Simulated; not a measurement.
Rock-salt AgBr was calculated with r²SCANh (plane waves, PAW).

Settings: plane-wave cutoff 600 eV, 6×6×6 k mesh, no spin polarisation, scalar-relativistic PAW data made under PBE.

Cell (relaxed at this level):

```
AgBr
1.0
    0.00000     2.89463     2.89463
    2.89463     0.00000     2.89463
    2.89463     2.89463     0.00000
Ag Br
1 1
Direct
  0.00000   0.00000   0.00000
  0.50000   0.50000   0.50000
```

Give the computed Young modulus, elastic constant C11, Poisson ratio, elastic constant C12 and elastic constant C44.


Young modulus: 28.9 GPa
elastic constant C11: 65.5 GPa
Poisson ratio: 0.393
elastic constant C12: 34.5 GPa
elastic constant C44: 7.88 GPa

Measured, for comparison: elastic constant C11 63.1 GPa, elastic constant C12 34.1 GPa, elastic constant C44 7.65 GPa (195 K, not corrected to a static lattice; as tabulated in Jochym and Parlinski (2001), arXiv:1301.6254). Computed (rounded) less measured: elastic constant C11 +4 %, elastic constant C12 +1 %, elastic constant C44 +3 %. A static lattice is as a rule a little smaller and stiffer than an uncorrected measurement, which narrows the difference in the elastic constant C11, elastic constant C12, elastic constant C44 and would widen misses of the other sign.

Elastic constants are with the ions relaxed.

Static lattice: no zero-point or thermal effects.

The result took about 25 core-minutes (a rough figure).
